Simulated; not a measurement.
# AlBNH+ (doublet): trial inputs and their diagnosis

3 inputs are run for AlBNH+ (doublet) as typed; the log has to tell whether the result can be used and what must change.

Program: an electronic-structure code, Gaussian basis. Level of theory: the settings change from run to run. These are calculated values, not measurements.

31 further runs of the same task are left out: 17 that didn't finish, 14 set aside as unsound or not needed.

**1. The geometry**

The geometry is a PBE0/def2-TZVP stationary point (not a proven minimum) of the parent state, kept for this charge and spin.

4 atoms, charge 1, spin multiplicity 2.

Atoms are counted from 1 here; the program's logs count them from 0.

Bond lengths: Al1–N3 1.778 Å, Al1–H4 1.603 Å, B2–N3 1.257 Å. Angles: N3–Al1–H4 116.9°, Al1–N3–B2 169.1°.

Geometry (Å):

```
Al    0.0000   -0.1127    1.0690
B     0.0000    0.0269   -1.9502
N     0.0000    0.1089   -0.6954
H     0.0000    1.2151    1.9670
```

**2. Input 1**

File in.yaml:

```yaml
crystal:
  periodic: [false, false, false]
  atoms:
    - {symbol: Al, position_ang: [0.000000, -0.112718, 1.068961]}
    - {symbol: B, position_ang: [0.000000, 0.026926, -1.950247]}
    - {symbol: N, position_ang: [0.000000, 0.108910, -0.695431]}
    - {symbol: H, position_ang: [0.000000, 1.215105, 1.966973]}
basis:
  gaussian: {orbitals: STO-3G}
total_charge: 1
magnetization: {spin_polarized: false, initial_magnetization: 1}
correlation: {method: fic_mrcisd_q_relaxed, electrons: outside_noble_gas, active_space: {window: {electrons: 1, orbitals: 2}, states: [{multiplicity: 2, weights: [1, 1, 1]}]}}
```

Run with:

```bash
> dft run in.yaml --threads 1 --pin off --events-out ev --progress --plain --max-ram 2393MiB
```

The log of the run:

```text
Functional definition: HF
  name "HF"
  cite "Fock, Z. Phys. 61, 126 (1930) doi:10.1007/BF01340294"
  parent pbe
  exchange = exact_x
  correlation = 0
347 factors; integrals over basis functions are off by at most 2.8e-8 eV
mean field evaluation 1: about -8631.0865 eV, gradient 4.2e1 eV
mean field evaluation 2: about -8631.1055 eV, gradient 4.2e1 eV
mean field evaluation 4: about -8638.3114 eV, gradient 3.6e0 eV
mean field evaluation 8: about -8638.4318 eV, gradient 5.2e-2 eV
mean field evaluation 16: about -8634.7789 eV, gradient 1.9e0 eV
mean field evaluation 32: about -8634.9118 eV, gradient 1.3e0 eV
mean field evaluation 64: about -8638.4249 eV, gradient 9.3e-4 eV
mean field -8638.42494953 eV, -317.4562615604 hartree, gradient 3.0e-6 eV, S^2 0.750000; 5 other end points of the search recorded, 0 dependent functions left out
reference -8638.42494953 eV, -317.4562615604 hartree; 13, 12 occupied and 7, 8 virtual orbitals, 347 factors
Error: 3 states are sought, and the space of determinants holds 2 states of this symmetry and spin
```

It took 0.64 s on 1 thread of AMD EPYC, shared host.

Diagnosis: The run stopped with an error. It says: «3 states are sought, and the space of determinants holds 2 states of this symmetry and spin». Cure: ask for fewer states or enlarge the space.

**3. Input 2**

File in.yaml:

```yaml
crystal:
  periodic: [false, false, false]
  atoms:
    - {symbol: Al, position_ang: [0.000000, -0.112718, 1.068961]}
    - {symbol: B, position_ang: [0.000000, 0.026926, -1.950247]}
    - {symbol: N, position_ang: [0.000000, 0.108910, -0.695431]}
    - {symbol: H, position_ang: [0.000000, 1.215105, 1.966973]}
basis:
  gaussian: {orbitals: STO-3G}
total_charge: 1
magnetization: {spin_polarized: false, initial_magnetization: 1}
correlation: {method: fic_mrcisd_q, electrons: valence, active_space: {window: {electrons: 3, orbitals: 3}, states: [{multiplicity: 2, irrep: Sigma, weights: [1]}]}}
```

Same command.

The log of the run:

```text
Functional definition: HF
  name "HF"
  cite "Fock, Z. Phys. 61, 126 (1930) doi:10.1007/BF01340294"
  parent pbe
  exchange = exact_x
  correlation = 0
the irreps are read with x along [0.000, 1.000, 0.000], y along [0.000, 0.000, 1.000] and z along [1.000, 0.000, 0.000] of the geometry given
347 factors; integrals over basis functions are off by at most 2.8e-8 eV
mean field evaluation 1: about -8631.0865 eV, gradient 4.2e1 eV
mean field evaluation 2: about -8631.1055 eV, gradient 4.2e1 eV
mean field evaluation 4: about -8638.3114 eV, gradient 3.6e0 eV
mean field evaluation 8: about -8638.4318 eV, gradient 5.2e-2 eV
mean field evaluation 16: about -8634.7789 eV, gradient 1.9e0 eV
mean field evaluation 32: about -8634.9118 eV, gradient 1.3e0 eV
mean field evaluation 64: about -8638.4249 eV, gradient 9.3e-4 eV
mean field -8638.42494953 eV, -317.4562615604 hartree, gradient 3.0e-6 eV, S^2 0.750000; 5 other end points of the search recorded, 0 dependent functions left out
reference -8638.42494953 eV, -317.4562615604 hartree; 13, 12 occupied and 7, 8 virtual orbitals, 347 factors
Error: the irrep Sigma is not accepted for these orbitals, which take A', A'', or 1 to 2
```

It took 0.64 s on 1 thread of AMD EPYC, shared host.

What is wrong: The run stopped with an error. The symmetry label isn't in the molecule's group. To mend it, name an irrep that the log lists.

**4. Input 3**

File in.yaml:

```yaml
crystal:
  periodic: [false, false, false]
  atoms:
    - {symbol: Al, position_ang: [0.000000, -0.112718, 1.068961]}
    - {symbol: B, position_ang: [0.000000, 0.026926, -1.950247]}
    - {symbol: N, position_ang: [0.000000, 0.108910, -0.695431]}
    - {symbol: H, position_ang: [0.000000, 1.215105, 1.966973]}
basis:
  gaussian: {orbitals: STO-3G}
total_charge: 1
magnetization: {spin_polarized: false, initial_magnetization: 1}
correlation: {method: fic_mrcisd_q, electrons: valence, active_space: {window: {electrons: 3, orbitals: 3}, places: [1, 2]}}
```

Same command.

The log of the run:

```text
Error: invalid value for `correlation.active_space`: name one of window, places and ras
```

Wall time 0.06 s (1 thread of AMD EPYC, shared host).

Diagnosis: The run was refused. The active space is defined twice. To mend it, keep one definition.

**5. Summary**

| input | level | ended | cause | time |
| --- | --- | --- | --- | --- |
| 1 | MRCISD+Q(relaxed)(1,2)/STO-3G | stopped by an error | 3 states are sought, and the space of determinants holds 2 states of this symmetry and spin | 0.64 s |
| 2 | MRCISD+Q(3,3)/STO-3G | stopped by an error | the symmetry label isn't in the molecule's group | 0.64 s |
| 3 | MRCISD+Q(3,3)/STO-3G | refused | the active space is defined twice | 0.06 s |

2 stopped by an error, 1 refused.
